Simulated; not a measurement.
Task: Ir (fcc (Cu type), Fm-3m) is relaxed with the unnamed program at the r²SCAN level (PAW). What lattice parameters of the conventional cell result?

Result: a = 3.844 Å.

Measured, for comparison: a (Å) 3.831 [static lattice; 0 K; as given in Daniel Mejia-Rodriguez, S. B. Trickey, Physical review. B. (2018), arXiv:1807.09216] against 3.844. The calculation is for a static lattice.

The cell was relaxed with r²SCAN under the symmetry of its start. No spin polarisation was allowed. Scalar-relativistic: spin–orbit coupling is off unless named, which matters more the heavier the elements.

Potentials: the later of the program's two PAW sets.
